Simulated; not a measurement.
# B2 (singlet): wave-function methods side by side at distance B1–B2 = 1.507 Å, cc-pVDZ

Aim: climb from Hartree-Fock through coupled cluster and multireference methods for B2 (singlet) at one geometry and basis, and see what each rung misses.

Method: cc-pVDZ, core rule «outside noble gas», up to 2 orbitals frozen; program: unnamed code, Gaussian basis.

Plan: UHF; CCSD(T) on RHF; CCSD(T) on UHF; BCCD(T) on RHF; CISD; CCSDT(Q) on RHF; CCSDT(Q) on UHF; CISDTQ; CCSDTQ on RHF; CASSCF and MRCISD+Q, 2 electrons in 2 orbitals; CASSCF and NEVPT2, 2 electrons in 2 orbitals; Full CI; Full CI in the symmetry of the determinant.

29 further runs of the same task are left out: 6 for a known fault of the program, 19 that didn't finish, 4 set aside as unsound or not needed.

## Step 1: What is computed

The geometry derives from a PBE0/def2-TZVP stationary point (not a proven minimum). One bond is set to the value named and the two fragments are kept rigid.

2 atoms, charge 0, spin multiplicity 1.

Atoms are counted from 1 here; the program's logs count them from 0.

Bond lengths: B1–B2 1.507 Å.

As a file:

```mol
B2
  3D, bonds by distance, orders not assigned

  2  1  0  0  0  0  0  0  0  0999 V2000
    0.0000    0.0000    0.0000 B   0  0
    0.0000    0.0000    1.5070 B   0  0
  1  2  8  0
M  END
```

In the tables R marks a restricted determinant and U an unrestricted one; 'pair' is the active space of 2 electrons in 2 orbitals; energies count from the table's Hartree-Fock row.

## Step 2: UHF

File in.yaml:

```yaml
crystal:
  periodic: [false, false, false]
  atoms:
    - {symbol: B, position_ang: [0.000000, 0.000000, 0.000000]}
    - {symbol: B, position_ang: [0.000000, 0.000000, 1.507000]}
basis:
  gaussian: {orbitals: cc-pVDZ}
magnetization: {spin_polarized: true, initial_magnetization: 0}
hamiltonian: {xc: hf}
output: {orbitals: {seedname: orbitals}}
```

Run with:

```console
$ dft run in.yaml --threads 1 --pin off --events-out ev --progress --plain --max-ram 2393MiB
```

The program printed:

```text
Functional definition: HF
  name "HF"
  cite "Fock, Z. Phys. 61, 126 (1930) doi:10.1007/BF01340294"
  parent pbe
  exchange = exact_x
  correlation = 0
266 factors; integrals over basis functions are off by at most 1.3e-3 eV
mean field evaluation 1: about -1333.7753 eV, gradient 4.4e0 eV
mean field evaluation 2: about -1333.7767 eV, gradient 4.4e0 eV
mean field evaluation 4: about -1334.0567 eV, gradient 4.0e-1 eV
mean field evaluation 8: about -1334.0597 eV, gradient 1.1e-5 eV
mean field evaluation 16: about -1335.7613 eV, gradient 2.5e0 eV
mean field evaluation 32: about -1336.0529 eV, gradient 7.1e-1 eV
mean field evaluation 64: about -1333.5289 eV, gradient 1.9e0 eV
mean field evaluation 96: about -1335.4521 eV, gradient 2.0e-1 eV
mean field evaluation 128: about -1335.2144 eV, gradient 7.0e-1 eV
mean field -1337.00028633 eV, -49.1338542713 hartree, gradient 1.5e-5 eV, S^2 1.937396; 9 other end points of the search recorded, 0 dependent functions left out
reference -1337.00028633 eV, -49.1338542713 hartree; 5, 5 occupied and 23, 23 virtual orbitals, 266 factors
Total energy: -1337.00028633 eV, -49.1338542713 hartree
```

Wall time 0.39 s (1 thread of AMD EPYC 7B13, shared host).

From the report: ⟨S²⟩ of the determinant 1.937 (pure singlet: 0.00). The determinant is far from a pure spin state, so its energy mixes those of several spin states (harmless only where they are near-degenerate, as at dissociation).

The unrestricted solution breaks the spin symmetry, so the restricted determinant is unstable here.

## Step 3: CCSD(T) on RHF

File in.yaml:

```yaml
crystal:
  periodic: [false, false, false]
  atoms:
    - {symbol: B, position_ang: [0.000000, 0.000000, 0.000000]}
    - {symbol: B, position_ang: [0.000000, 0.000000, 1.507000]}
basis:
  gaussian: {orbitals: cc-pVDZ}
magnetization: {spin_polarized: false}
correlation: {method: ccsd_t, electrons: outside_noble_gas}
```

Same command.

The program printed, shortened:

```text
Functional definition: HF
  name "HF"
  cite "Fock, Z. Phys. 61, 126 (1930) doi:10.1007/BF01340294"
  parent pbe
[...]
266 factors; integrals over basis functions are off by at most 1.3e-3 eV
[...]
mean field -1334.21332025 eV, -49.0314351570 hartree, gradient 2.5e-6 eV, S^2 0.000000; 11 other end points of the search recorded, 0 dependent functions left out; unrestricted orbitals would lower it
[...]
determinant -1334.21332025 eV, -49.0314351570 hartree, with singles and doubles -1338.82469856 eV, -49.2009001840 hartree
determinant -1334.05972987 eV, -49.0257908144 hartree, with singles and doubles -1339.32005981 eV, -49.2191043744 hartree
determinant -1334.05972987 eV, -49.0257908144 hartree, with singles and doubles -1339.32006315 eV, -49.2191044970 hartree
determinant -1333.97134766 eV, -49.0225428282 hartree, with singles and doubles -1337.88329076 eV, -49.1663040854 hartree
determinant -1334.21332025 eV, -49.0314351570 hartree, with singles and doubles -1339.22763406 eV, -49.2157077907 hartree
determinant -1334.05972987 eV, -49.0257908144 hartree, with singles and doubles -1339.32511144 eV, -49.2192900183 hartree
determinant -1334.05972987 eV, -49.0257908144 hartree, with singles and doubles -1339.32511244 eV, -49.2192900552 hartree
unrestricted determinant -1337.00028633 eV, -49.1338542713 hartree, S^2 1.9374
2 core orbitals not correlated: weight in the atoms' cores, before any rotation towards them, 1.000 or more for the frozen orbitals, at most 0.000 for the correlated occupied ones
reference -1334.05972987 eV, -49.0257908144 hartree; 3, 3 occupied and 23, 23 virtual orbitals, 266 factors
second order -4.23869371 eV of doubles, -0.00000000 eV of singles
cycle   1  -4.62746843 eV  change   -4.9e-1 eV  update   1.1e-1
[...]
cycle  15  -5.26538143 eV  change   -2.1e-6 eV  update   2.7e-6
perturbative correction -0.40798434 eV, -0.0149931480 hartree
WARN: these amplitudes may be one of several solutions (largest doubles amplitude 0.33, level shift 0.40 eV)
Total energy: -1339.73309564 eV, -49.2342831610 hartree
```

It took 0.87 s on 1 thread of AMD EPYC 7B13, shared host.

From the report: correlation -5.6734 eV; T1 0.038; largest double amplitude 0.33. The report flags that the cluster equations may have other roots.

## Step 4: CCSD(T) on UHF

Changes to in.yaml since step 3:

```diff
@@ -7,3 +7,3 @@
   gaussian: {orbitals: cc-pVDZ}
-magnetization: {spin_polarized: false}
+magnetization: {spin_polarized: true, initial_magnetization: 0}
 correlation: {method: ccsd_t, electrons: outside_noble_gas}
```

Same command.

The program printed, shortened:

```text
Functional definition: HF
  name "HF"
  cite "Fock, Z. Phys. 61, 126 (1930) doi:10.1007/BF01340294"
  parent pbe
[...]
266 factors; integrals over basis functions are off by at most 1.3e-3 eV
[...]
mean field -1337.00028633 eV, -49.1338542713 hartree, gradient 8.2e-7 eV, S^2 1.937396; 21 other end points of the search recorded, 0 dependent functions left out
determinant -1337.00028633 eV, -49.1338542713 hartree, with singles and doubles -1339.89891154 eV, -49.2403767831 hartree
determinant -1336.10619194 eV, -49.1009969085 hartree, with singles and doubles -1339.20863610 eV, -49.2150096286 hartree
determinant -1336.10267753 eV, -49.1008677562 hartree, with singles and doubles -1339.22943132 eV, -49.2157738389 hartree
determinant -1335.88462863 eV, -49.0928546072 hartree, with singles and doubles -1339.13983439 eV, -49.2124812123 hartree
[...]
determinant -1335.12004542 eV, -49.0647566921 hartree, with singles and doubles -1339.85898113 eV, -49.2389093676 hartree
determinant -1337.00028633 eV, -49.1338542713 hartree, with singles and doubles -1339.94307086 eV, -49.2419996081 hartree
determinant -1335.12004542 eV, -49.0647566921 hartree, with singles and doubles -1339.86882470 eV, -49.2392711121 hartree
2 core orbitals not correlated: weight in the atoms' cores, before any rotation towards them, 1.000 or more for the frozen orbitals, at most 0.000 for the correlated occupied ones
reference -1337.00028633 eV, -49.1338542713 hartree; 3, 3 occupied and 23, 23 virtual orbitals, 266 factors
second order -1.97197601 eV of doubles, -0.00000000 eV of singles
cycle   1  -2.94278274 eV  change    1.8e-6 eV  update   2.9e-6
[...]
cycle   3  -2.94277765 eV  change    1.1e-6 eV  update   8.3e-7
perturbative correction -0.23668984 eV, -0.0086981911 hartree
WARN: the results are in doubt because among natural orbitals full CI differs from the method by +0.614 eV
Total energy: -1340.17975382 eV, -49.2506975464 hartree
In doubt: among natural orbitals full CI differs from the method by +0.614 eV
```

It took 2.5 s on 1 thread of AMD EPYC 7B13, shared host.

From the report: ⟨S²⟩ of the determinant 1.937 (pure singlet: 0.00); correlation -3.1795 eV; T1 0.071; largest double amplitude 0.20. The determinant is far from a pure spin state, so its energy mixes those of several spin states (harmless only where they are near-degenerate, as at dissociation). The program marks this result as in doubt; its last lines say why.

## Step 5: BCCD(T) on RHF

File in.yaml:

```yaml
crystal:
  periodic: [false, false, false]
  atoms:
    - {symbol: B, position_ang: [0.000000, 0.000000, 0.000000]}
    - {symbol: B, position_ang: [0.000000, 0.000000, 1.507000]}
basis:
  gaussian: {orbitals: cc-pVDZ}
magnetization: {spin_polarized: false}
correlation: {method: bccd_t, electrons: outside_noble_gas}
```

Launched as before.

The program printed, shortened:

```text
Functional definition: HF
  name "HF"
  cite "Fock, Z. Phys. 61, 126 (1930) doi:10.1007/BF01340294"
  parent pbe
[...]
266 factors; integrals over basis functions are off by at most 1.3e-3 eV
[...]
mean field -1334.21332025 eV, -49.0314351570 hartree, gradient 2.5e-6 eV, S^2 0.000000; 11 other end points of the search recorded, 0 dependent functions left out; unrestricted orbitals would lower it
[...]
determinant -1334.21332025 eV, -49.0314351570 hartree, with singles and doubles -1338.82469856 eV, -49.2009001840 hartree
determinant -1334.05972987 eV, -49.0257908144 hartree, with singles and doubles -1339.32005981 eV, -49.2191043744 hartree
determinant -1334.05972987 eV, -49.0257908144 hartree, with singles and doubles -1339.32006315 eV, -49.2191044970 hartree
determinant -1333.97134766 eV, -49.0225428282 hartree, with singles and doubles -1337.88329076 eV, -49.1663040854 hartree
determinant -1334.21332025 eV, -49.0314351570 hartree, with singles and doubles -1339.22763406 eV, -49.2157077907 hartree
determinant -1334.05972987 eV, -49.0257908144 hartree, with singles and doubles -1339.32511144 eV, -49.2192900183 hartree
determinant -1334.05972987 eV, -49.0257908144 hartree, with singles and doubles -1339.32511244 eV, -49.2192900552 hartree
unrestricted determinant -1337.00028633 eV, -49.1338542713 hartree, S^2 1.9374
2 core orbitals not correlated: weight in the atoms' cores, before any rotation towards them, 1.000 or more for the frozen orbitals, at most 0.000 for the correlated occupied ones
reference -1334.05972987 eV, -49.0257908144 hartree; 3, 3 occupied and 23, 23 virtual orbitals, 266 factors
second order -4.23869371 eV of doubles, -0.00000000 eV of singles
cycle   1  -5.20028714 eV  change    6.5e-2 eV  update   1.5e-2
[...]
cycle  15  -5.21878791 eV  change    7.4e-7 eV  update   3.7e-7
perturbative correction -0.45180647 eV, -0.0166035816 hartree
WARN: these amplitudes may be one of several solutions (largest doubles amplitude 0.34, level shift 0.40 eV)
Total energy: -1339.73032425 eV, -49.2341813142 hartree
```

Wall time 0.97 s (1 thread of AMD EPYC 7B13, shared host).

From the report: correlation -5.6706 eV; largest double amplitude 0.34. The report flags that the cluster equations may have other roots.

## Step 6: CISD

File in.yaml:

```yaml
crystal:
  periodic: [false, false, false]
  atoms:
    - {symbol: B, position_ang: [0.000000, 0.000000, 0.000000]}
    - {symbol: B, position_ang: [0.000000, 0.000000, 1.507000]}
basis:
  gaussian: {orbitals: cc-pVDZ}
correlation: {active_space: {ras: {orbitals: [3, 0, 23], electrons: 6, max_holes: 2, max_particles: 2}, fixed_orbitals: true}}
```

Same command.

The program printed:

```text
Functional definition: HF
  name "HF"
  cite "Fock, Z. Phys. 61, 126 (1930) doi:10.1007/BF01340294"
  parent pbe
  exchange = exact_x
  correlation = 0
266 factors; integrals over basis functions are off by at most 1.3e-3 eV
mean field evaluation 1: about -1333.7753 eV, gradient 6.3e0 eV
mean field evaluation 2: about -1333.7767 eV, gradient 6.3e0 eV
mean field evaluation 4: about -1334.0567 eV, gradient 5.6e-1 eV
mean field evaluation 8: about -1334.0597 eV, gradient 7.0e-7 eV
mean field evaluation 16: about -1334.2126 eV, gradient 8.4e-2 eV
mean field evaluation 32: about -1334.0659 eV, gradient 2.8e-1 eV
mean field evaluation 64: about -1334.0597 eV, gradient 3.8e-4 eV
mean field -1334.21332025 eV, -49.0314351570 hartree, gradient 2.5e-6 eV, S^2 0.000000; 10 other end points of the search recorded, 0 dependent functions left out
reference -1334.21332025 eV, -49.0314351570 hartree; 5, 5 occupied and 23, 23 virtual orbitals, 266 factors
state -1338.42443787 eV, -49.1861908752 hartree
Total energy: -1338.42443787 eV, -49.1861908752 hartree
```

It took 0.54 s on 1 thread of AMD EPYC 7B13, shared host.

From the report: 1,756 determinants.

## Step 7: CCSDT(Q) on RHF

File in.yaml:

```yaml
crystal:
  periodic: [false, false, false]
  atoms:
    - {symbol: B, position_ang: [0.000000, 0.000000, 0.000000]}
    - {symbol: B, position_ang: [0.000000, 0.000000, 1.507000]}
basis:
  gaussian: {orbitals: cc-pVDZ}
magnetization: {spin_polarized: false}
correlation: {method: ccsdt_q, electrons: outside_noble_gas}
```

Same command.

The program printed, shortened:

```text
Functional definition: HF
  name "HF"
  cite "Fock, Z. Phys. 61, 126 (1930) doi:10.1007/BF01340294"
  parent pbe
[...]
489 factors; integrals over basis functions are off by at most 1.2e-7 eV
[...]
mean field -1334.21331863 eV, -49.0314350974 hartree, gradient 1.1e-6 eV, S^2 0.000000; 11 other end points of the search recorded, 0 dependent functions left out; unrestricted orbitals would lower it
[...]
determinant -1334.21331863 eV, -49.0314350974 hartree, with singles and doubles -1338.82475985 eV, -49.2009024363 hartree
determinant -1334.05973041 eV, -49.0257908345 hartree, with singles and doubles -1339.32006288 eV, -49.2191044871 hartree
determinant -1333.97134362 eV, -49.0225426799 hartree, with singles and doubles -1337.88329103 eV, -49.1663040956 hartree
determinant -1334.21331863 eV, -49.0314350974 hartree, with singles and doubles -1339.22763609 eV, -49.2157078652 hartree
determinant -1334.05973041 eV, -49.0257908345 hartree, with singles and doubles -1339.32511484 eV, -49.2192901431 hartree
unrestricted determinant -1337.00029301 eV, -49.1338545168 hartree, S^2 1.9374
2 core orbitals not correlated: weight in the atoms' cores, before any rotation towards them, 1.000 or more for the frozen orbitals, at most 0.000 for the correlated occupied ones
reference -1334.05973041 eV, -49.0257908345 hartree; 3, 3 occupied and 23, 23 virtual orbitals, 489 factors
second order -4.23870502 eV of doubles, -0.00000000 eV of singles
cycle   1  -4.62746746 eV  change   -4.9e-1 eV  update   1.3e-1
[...]
cycle  26  -5.75198709 eV  change    2.6e-7 eV  update   5.3e-7
perturbative correction -0.09935081 eV, -0.0036510751 hartree
WARN: these amplitudes may be one of several solutions (largest doubles amplitude 0.51, level shift 0.40 eV)
Total energy: -1339.91106832 eV, -49.2408235364 hartree
```

Wall time 1.5 s (1 thread of AMD EPYC 7B13, shared host).

From the report: correlation -5.8513 eV; T1 0.037; largest double amplitude 0.51. The report flags that the cluster equations may have other roots.

## Step 8: CCSDT(Q) on UHF

Changes to in.yaml since step 7:

```diff
@@ -7,3 +7,3 @@
   gaussian: {orbitals: cc-pVDZ}
-magnetization: {spin_polarized: false}
+magnetization: {spin_polarized: true, initial_magnetization: 0}
 correlation: {method: ccsdt_q, electrons: outside_noble_gas}
```

Same command.

The program printed:

```text
Functional definition: HF
  name "HF"
  cite "Fock, Z. Phys. 61, 126 (1930) doi:10.1007/BF01340294"
  parent pbe
  exchange = exact_x
  correlation = 0
489 factors; integrals over basis functions are off by at most 1.2e-7 eV
mean field evaluation 1: about -1333.7753 eV, gradient 4.4e0 eV
mean field evaluation 2: about -1333.7767 eV, gradient 4.4e0 eV
mean field evaluation 4: about -1334.0567 eV, gradient 4.0e-1 eV
mean field evaluation 8: about -1334.0597 eV, gradient 5.2e-7 eV
mean field evaluation 16: about -1334.2357 eV, gradient 1.1e0 eV
mean field evaluation 32: about -1335.9755 eV, gradient 2.0e-1 eV
mean field evaluation 64: about -1335.2141 eV, gradient 7.0e-1 eV
mean field evaluation 96: about -1335.4492 eV, gradient 1.2e-6 eV
mean field evaluation 128: about -1335.4492 eV, gradient 2.0e-2 eV
mean field evaluation 160: about -1336.9934 eV, gradient 7.3e-1 eV
mean field evaluation 192: about -1335.1200 eV, gradient 2.8e-2 eV
mean field evaluation 224: about -1337.0003 eV, gradient 2.2e-4 eV
mean field evaluation 256: about -1333.8139 eV, gradient 5.4e-1 eV
mean field evaluation 288: about -1337.0003 eV, gradient 3.7e-2 eV
mean field evaluation 320: about -1336.1470 eV, gradient 6.0e-1 eV
mean field evaluation 352: about -1335.8846 eV, gradient 2.6e-4 eV
mean field evaluation 384: about -1335.4492 eV, gradient 2.2e-4 eV
mean field evaluation 416: about -1336.1716 eV, gradient 3.5e-4 eV
mean field evaluation 448: about -1335.4471 eV, gradient 8.6e-2 eV
mean field evaluation 480: about -1332.5382 eV, gradient 5.3e0 eV
mean field evaluation 512: about -1335.3911 eV, gradient 5.0e-1 eV
mean field evaluation 544: about -1333.9713 eV, gradient 1.2e-2 eV
mean field evaluation 576: about -1331.5007 eV, gradient 3.2e0 eV
mean field evaluation 608: about -1333.5974 eV, gradient 2.9e-2 eV
mean field evaluation 640: about -1335.3340 eV, gradient 2.8e0 eV
mean field evaluation 672: about -1334.0597 eV, gradient 9.1e-5 eV
mean field evaluation 704: about -1332.9494 eV, gradient 5.5e-2 eV
mean field evaluation 736: about -1332.8530 eV, gradient 2.8e-4 eV
mean field evaluation 768: about -1330.8107 eV, gradient 3.3e-2 eV
mean field evaluation 800: about -1335.1201 eV, gradient 1.4e-3 eV
mean field evaluation 832: about -1333.5976 eV, gradient 2.8e-2 eV
mean field evaluation 864: about -1332.9488 eV, gradient 6.7e-4 eV
mean field evaluation 896: about -1331.9180 eV, gradient 8.1e-2 eV
mean field evaluation 928: about -1335.8846 eV, gradient 2.2e-4 eV
mean field evaluation 960: about -1335.1200 eV, gradient 2.9e-2 eV
mean field evaluation 992: about -1333.5965 eV, gradient 8.4e-2 eV
mean field evaluation 1024: about -1335.8820 eV, gradient 2.8e-1 eV
mean field evaluation 1056: about -1329.7739 eV, gradient 4.3e0 eV
mean field evaluation 1088: about -1335.4491 eV, gradient 2.0e-2 eV
mean field evaluation 1120: about -1332.6349 eV, gradient 3.8e0 eV
mean field evaluation 1152: about -1333.5919 eV, gradient 1.0e0 eV
mean field evaluation 1184: about -1334.0597 eV, gradient 1.0e-2 eV
mean field evaluation 1216: about -1333.5976 eV, gradient 4.3e-4 eV
mean field evaluation 1248: about -1335.1205 eV, gradient 7.2e-2 eV
mean field evaluation 1280: about -1335.4492 eV, gradient 3.4e-4 eV
mean field evaluation 1312: about -1333.9704 eV, gradient 2.6e-1 eV
mean field evaluation 1344: about -1335.8846 eV, gradient 1.9e-6 eV
mean field -1337.00029301 eV, -49.1338545168 hartree, gradient 2.0e-6 eV, S^2 1.937396; 21 other end points of the search recorded, 0 dependent functions left out
determinant -1337.00029301 eV, -49.1338545168 hartree, with singles and doubles -1339.89891930 eV, -49.2403770681 hartree
determinant -1336.10619813 eV, -49.1009971359 hartree, with singles and doubles -1339.20864233 eV, -49.2150098574 hartree
determinant -1336.10268361 eV, -49.1008679798 hartree, with singles and doubles -1339.22943954 eV, -49.2157741408 hartree
determinant -1335.88463645 eV, -49.0928548945 hartree, with singles and doubles -1339.13984609 eV, -49.2124816422 hartree
determinant -1335.44915731 eV, -49.0768513313 hartree, with singles and doubles -1339.04682457 eV, -49.2090631644 hartree
determinant -1334.05973041 eV, -49.0257908345 hartree, with singles and doubles -1339.32074075 eV, -49.2191293984 hartree
determinant -1333.97134361 eV, -49.0225426795 hartree, with singles and doubles -1337.88321102 eV, -49.1663011552 hartree
determinant -1333.87965334 eV, -49.0191731242 hartree, with singles and doubles -1337.65800124 eV, -49.1580248486 hartree
determinant -1333.59764431 eV, -49.0088094836 hartree, with singles and doubles -1337.84988054 eV, -49.1650762828 hartree
determinant -1336.17160463 eV, -49.1034007806 hartree, with singles and doubles -1339.22661570 eV, -49.2156703666 hartree
determinant -1335.12005020 eV, -49.0647568679 hartree, with singles and doubles -1339.85898670 eV, -49.2389095722 hartree
determinant -1337.00029301 eV, -49.1338545168 hartree, with singles and doubles -1339.94307883 eV, -49.2419999010 hartree
determinant -1335.12005020 eV, -49.0647568679 hartree, with singles and doubles -1339.86883105 eV, -49.2392713455 hartree
2 core orbitals not correlated: weight in the atoms' cores, before any rotation towards them, 1.000 or more for the frozen orbitals, at most 0.000 for the correlated occupied ones
[... 1 line left out ...]
second order -1.97197835 eV of doubles, -0.00000000 eV of singles
[... 329 lines left out ...]
the amplitudes didn't converge, or were refused; trying again from the screening CCSD amplitudes
[... 329 lines left out ...]
Error: not converged in 300 cycles: update norm 7.011e-3, energy change 1.923e-3 eV, smallest ratio of the change in the update to the step in singles and doubles: 4.2e-6
```

Wall time 45 s (1 thread of AMD EPYC 7B13, shared host).

The run did not converge; it gives no energy for the table.

(Continued in part 2 of 2.)
